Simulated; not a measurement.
### Question
K (bcc (W type), space group No. 229) is relaxed with LDA (plane waves, PAW). What lattice parameters of the conventional cell result?

### Answer
a = 5.046 Å.

Measured, for comparison: a (Å) 5.212 [static lattice; 0 K; as given in Gábor I. Csonka, John P. Perdew, Adrienn Ruzsinszky et al., Physical Review B (2009), arXiv:0903.4037] against 5.046. The calculation is for a static lattice.

Space group Im-3m (bcc (W type)). The LDA relaxation kept the symmetry of its start.

Potentials: the later of the program's two PAW sets.
